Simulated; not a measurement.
With PBE (plane waves, PAW), Mg$_{2}$Si in the fluorite or antifluorite type structure (Fm-3m) relaxes to a = 6.364 Å. Mg has 4 nearest neighbours from 2.76 Å (tetrahedral); Si has 8 nearest neighbours from 2.76 Å (cubic). Its formation energy from the elements is -15 kJ/mol of atoms, with no fitted shifts.

The Kohn–Sham gap is 0.22 eV (indirect). The valence maximum lies at Γ and the conduction minimum at X (3 equivalent valleys).

Measured, for comparison: gap (eV) 0.77 [indirect, Γ–X; temperature not stated; as given in Byungki Ryu, Sungjin Park, Eun-Ae Choi et al., Journal of the Korean Physical Society (2019), arXiv:1905.06140] against 0.22; ΔH_f (eV/atom) -0.27 [room temperature; 298 K; as given in Amanda Wang, Ryan Kingsbury, Matthew McDermott et al., Scientific Reports (2021), doi:10.1038/s41598-021-94550-5] against -0.16. The calculation is for a static lattice.

The cell was relaxed with PBE under the symmetry of its start. The references are the lowest solids computed at this level, not always the standard phases.

Potentials: the earlier of the program's two PAW sets.
